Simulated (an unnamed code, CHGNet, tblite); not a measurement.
Zinc-blende ZnTe, enthalpy of formation

Reference value: -0.61 eV/atom (measured, 298 K, not corrected to a static lattice; as tabulated in Zhang et al. (2018), doi:10.1038/s41524-018-0065-z).

```tsv
level (code)	value (eV/atom)
GFN1-xTB (tblite)	-0.361 ± 0.01
CHGNet 0.3.0	-0.634
PBE (unnamed code)	-0.468
r²SCAN (unnamed code)	?
PBE0 (unnamed code)	-0.627
```

Some entries are withheld; supply them.


- r²SCAN (unnamed code), value (eV/atom): -0.568

Differences against the reference: GFN1-xTB +0.249 eV/atom, CHGNet 0.3.0 -0.024 eV/atom, PBE +0.142 eV/atom, r²SCAN +0.042 eV/atom, PBE0 -0.017 eV/atom.

Once the reference is moved by up to 0.030 eV/atom (a margin picked here for doubts on the reference and the settings, and for temperature and zero-point motion) and values within 0.010 eV/atom count as equal, the nearest can be PBE0 (-0.017 eV/atom), CHGNet 0.3.0 (-0.024 eV/atom) or r²SCAN (+0.042 eV/atom). Farthest off among them: GFN1-xTB (+0.249 eV/atom). Within 0.2 eV/atom: CHGNet 0.3.0, PBE, r²SCAN, PBE0.

The reference isn't brought to a static lattice, while the calculations are for one, so the differences are not the levels' errors alone.  A ± on a computed value is a rough bar: the spread of its extrapolation, a floor set from checks against published values, or a statistical error. Density-functional levels without +SOC have no spin–orbit coupling, which shifts binding energies of heavy elements. GFN1-xTB: the method was fitted mainly to molecules. GFN1-xTB: the run uses a supercell at the zone centre in place of a k mesh. CHGNet 0.3.0: the energies of CHGNet 0.3.0 can hold anion corrections fitted to measured formation enthalpies. r²SCAN and PBE0: tellurium, which serves as a reference, has a cell well above its measured volume, more so under PBE0. Each level is taken at its own relaxed cell. Cutoffs and k meshes differ between the levels. The unnamed code's density-functional and Hartree–Fock values are scalar-relativistic unless marked +SOC, with PAW data made under PBE.

Machine-learned potentials (CHGNet 0.3.0) are trained on DFT data: a solid inside that data is no test of them.

Differences are worked out from the printed values.
